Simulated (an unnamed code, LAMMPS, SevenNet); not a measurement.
**Ladder of methods for the elastic constant C44 of rock-salt MgO**

Reference value: 157 GPa (measured, temperature not stated, no zero-point or thermal correction; as tabulated in Råsander and Moram (2015), arXiv:1505.02379).

| level (code) | value (GPa) | cell (Å³/atom) |
|---|---|---|
| ionic model matsui1994 (rigid ions, LAMMPS) | 86.6 | 8.80 |
| SevenNet-l3i5 (SevenNet) | 116 | 9.63 |
| LDA (unnamed code) | (withheld) | 9.00 |
| PBE (unnamed code) | (withheld) | 9.62 |
| PBEsol (unnamed code) | 144 | 9.36 |
| PBE-D3(BJ) (unnamed code) | (withheld) | 9.31 |
| r²SCAN (unnamed code) | 157 | 9.29 |
| HSE06 (unnamed code) | 156 | 9.27 |
| PBE0 (unnamed code) | 156 | 9.28 |

Some entries are withheld; supply them.


- LDA (unnamed code), value (GPa): 153
- PBE (unnamed code), value (GPa): 141
- PBE-D3(BJ) (unnamed code), value (GPa): 146

Differences against the reference: ionic model matsui1994 -45 %, SevenNet-l3i5 -26 %, LDA -2.5 %, PBE -10.2 %, PBEsol -8.3 %, PBE-D3(BJ) -7.0 %, r²SCAN 0.0 %, HSE06 -0.6 %, PBE0 -0.6 %.

Leaving aside ionic model matsui1994, which can be fitted to such values or carry a doubt: The reference's temperature isn't stated, so close values are not ranked against it. Off by more than 25 % (a bound picked here): SevenNet-l3i5 (-26 %).

The reference has no zero-point or thermal correction, while the calculations are for a static lattice, so the differences are not the levels' errors alone. A static lattice is as a rule stiffer than a warm one, by over a tenth in soft solids.  PBE-D3(BJ): the dispersion coefficients are held fixed in the derivatives. Each level is taken at its own relaxed cell. Cutoffs differ between the levels. The unnamed code's density-functional and Hartree–Fock values are scalar-relativistic unless marked +SOC, with PAW data made under PBE.

Empirical potentials (ionic model matsui1994) are fitted to chosen data, which need not cover the solid at hand: agreement can be built in, and what lay outside the fit can be far off. Machine-learned potentials (SevenNet-l3i5) are trained on DFT data, which may include these solids.

Differences are worked out from the printed values.
